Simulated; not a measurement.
### Question
Rb (bcc (W type), space group No. 229) is relaxed with the unnamed program at the r²SCAN level (PAW). What lattice parameters of the conventional cell result?

### Answer
a = 5.747 Å.

Measured, for comparison: a (Å) 5.576 [static lattice; 0 K; as given in Gábor I. Csonka, John P. Perdew, Adrienn Ruzsinszky et al., Physical Review B (2009), arXiv:0903.4037] against 5.747. The calculation is for a static lattice.

Space group Im-3m (bcc (W type)). Symmetry was held in the r²SCAN relaxation; phonons on a q-mesh show no instability.

Potentials: the later of the program's two PAW sets.
